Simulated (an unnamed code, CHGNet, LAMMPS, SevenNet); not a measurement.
How well does each level of theory give the elastic constant C11 of cubic perovskite KTaO3?

Reference value: 431 GPa (measured, temperature not stated, no zero-point or thermal correction; as tabulated in arXiv:2111.11352).

| level (code) | value (GPa) | cell (Å³/atom) | difference (%) |
|---|---|---|---|
| ionic model exner1995 (shell model, LAMMPS) | 442 | 12.29 | +2.6 |
| CHGNet-r²SCAN (CHGNet) | 350 | 12.74 | -18.8 |
| SevenNet-l3i5 (SevenNet) | 409 | 13.10 | -5.1 |
| LDA (unnamed code) | 490 | 12.35 | +13.7 |
| PBE (unnamed code) | 414 | 13.04 | -3.9 |
| PBEsol (unnamed code) | 453 | 12.66 | +5.1 |
| r²SCAN (unnamed code) | 462 | 12.71 | +7.2 |
| HSE06 (unnamed code) | 466 | 12.67 | +8.1 |
| PBE0 (unnamed code) | 467 | 12.66 | +8.4 |

Leaving aside ionic model exner1995, which can be fitted to such values or carry a doubt: The reference's temperature isn't stated, so close values are not ranked against it.

The reference has no zero-point or thermal correction, while the calculations are for a static lattice, so the differences are not the levels' errors alone. A static lattice is as a rule stiffer than a warm one, by over a tenth in soft solids.  Density-functional levels without +SOC have no spin–orbit coupling. Ionic model exner1995, CHGNet-r²SCAN, SevenNet-l3i5, LDA, PBE, PBEsol, r²SCAN, HSE06, PBE0: the relaxation could not lower the start's symmetry, so the cell can be a saddle point above a distorted one. Each level is taken at its own relaxed cell. Cutoffs differ between the levels. The unnamed code's density-functional and Hartree–Fock values are scalar-relativistic unless marked +SOC, with PAW data made under PBE.

Empirical potentials (ionic model exner1995) are fitted to chosen data, which need not cover the solid at hand: agreement can be built in, and what lay outside the fit can be far off. Machine-learned potentials (CHGNet-r²SCAN, SevenNet-l3i5) are trained on DFT data, which may include these solids.

Differences are worked out from the printed values.

The unnamed code is a program for electronic structure.
